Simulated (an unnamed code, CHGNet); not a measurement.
How well does each level of theory give the lattice parameter a of rock-salt ScN?

Reference value: 4.501 Å (measured, room temperature, not corrected to a static lattice, our sources range from 4.500 to 4.520; as tabulated in Ekuma et al. (2012), arXiv:1206.4277).

Task: Put these levels in order of the lattice parameter a that they give for rock-salt ScN, smallest first: CHGNet-r²SCAN, LDA (unnamed code), revPBE (unnamed code).

Result: LDA (4.428 Å), CHGNet-r²SCAN (4.513 Å), revPBE (4.536 Å)

Differences against the reference: CHGNet-r²SCAN +0.27 %, LDA -1.62 %, revPBE +0.78 %.

The measured value isn't corrected to a static lattice, so vibrations enter the comparison. A static lattice is as a rule a little smaller than the measured one.  unnamed's density-functional and Hartree–Fock values are scalar-relativistic unless marked +SOC, with PAW data made under PBE.

Machine-learned potentials (CHGNet-r²SCAN) are trained on DFT data: a solid inside that data is no test of them.

Differences are worked out from the printed values.
